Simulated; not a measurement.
AlN (zinc blende, F-43m) is relaxed with DFT-PBEsol with PAW potentials. What lattice parameters of the conventional cell result?

a = 4.377 Å.

Is it a metal or does it have a gap at this level?

A gap of 3.19 eV, indirect.

Measured, for comparison: gap (eV) 5.34 [temperature not stated; as given in Daiki Deguchi, Kazunori Sato, Hiori Kino et al., Japanese Journal of Applied Physics (2016), arXiv:1512.06930] against 3.19; HSE06 4.55. The calculation is for a static lattice.

The cell was relaxed with PBEsol under the symmetry of its start.

Potentials: the earlier of the program's two PAW sets. The files were generated under PBE; for other functionals the program regenerates the frozen cores, and for LDA and PBEsol the local potential too.
